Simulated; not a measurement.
CsSnI₃ (cubic perovskite): measured values beside static-lattice DFT from the program (plane waves, PAW), each functional on its own relaxed cell.

Basis and source of the measured values:
- a, V: high temperature; as given in Roberto L. Moreira, Anderson Dias, Journal of Physics and Chemistry of Solids (2007), arXiv:cond-mat/0703451

| quantity | measured | PBE |
|---|---|---|
| a (Å) | 6.219 | 6.271 |
| V (Å³/atom) | 48.10 | 49.33 |

Where the basis is not the static lattice, differences also hold thermal and zero-point effects, which the calculations leave out.

Not the usual ambient phase: CsSnI3, cubic perovskite. The cell was relaxed under the symmetry of its start. Scalar-relativistic: spin–orbit coupling is off unless named, which matters more the heavier the elements.

Potentials: the later of the program's two PAW sets.

The program is a plane-wave DFT code.
